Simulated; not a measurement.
Formation enthalpy of some cubic alkali halides

Method: PBEsol (unnamed code, PAW). References are measured values at room or unstated temperature, uncorrected unless marked, so that the deviations hold thermal and zero-point effects besides the level's error.

Values in eV/atom.

| solid | reference | PBEsol | deviation (eV/atom) |
|---|---|---|---|
| CsCl-type CsCl | -2.295 | -2.008 | +0.287 |
| rock-salt KI | -1.699 | -1.469 | +0.230 |
| rock-salt RbCl | -2.26 | -1.989 | +0.271 |
| CsCl-type CsI | -1.795 | -1.545 | +0.250 |
| rock-salt NaI | -1.492 | -1.262 | +0.230 |
| rock-salt KCl | -2.263 | -2.001 | +0.262 |
| rock-salt LiCl | -2.12 | -1.886 | +0.234 |

Over these 7 solids the mean deviation is +0.252 eV/atom, the mean absolute deviation 0.252 eV/atom (median 0.250 eV/atom), and the worst case CsCl-type CsCl at +0.287 eV/atom; the value is above the reference in 7 of 7 cases.

Spin–orbit coupling is left out, also for the solids with elements from indium on (CsCl-type CsCl, rock-salt KI, CsCl-type CsI, rock-salt NaI); its size isn't shown.

Formation is from the elements' reference phases, gases as molecules.

Differences are worked out from the printed values.

The solid named is at each level's own relaxed cell; a reference phase can be a single point on another level's cell. The unnamed code's density-functional and Hartree–Fock values are scalar-relativistic unless marked +SOC, with PAW data made under PBE.

Not in this set, of the alkali halides with a reference value in our tables and a result at some level: 4 for a doubt noted on the run at PBEsol; 3 for a reference of another kind, counted apart; 1 for no value at PBEsol (not run, a failed fit, an unstable or unbound cell, or a value held back for tests). These can be a level's best or worst cases. At least 2 more with a reference value are held back for tests. Solids without a released value at any level aren't counted. Sums of energies from LAMMPS, tight-binding programs and other DFT programs aren't taken. Layered and molecular crystals are counted apart.

References as tabulated in NASA TM-4513; Wang et al. (2021), doi:10.1038/s41598-021-94550-5; Zhang et al. (2018), doi:10.1038/s41524-018-0065-z; Friedrich et al. (2018), arXiv:1811.08952.
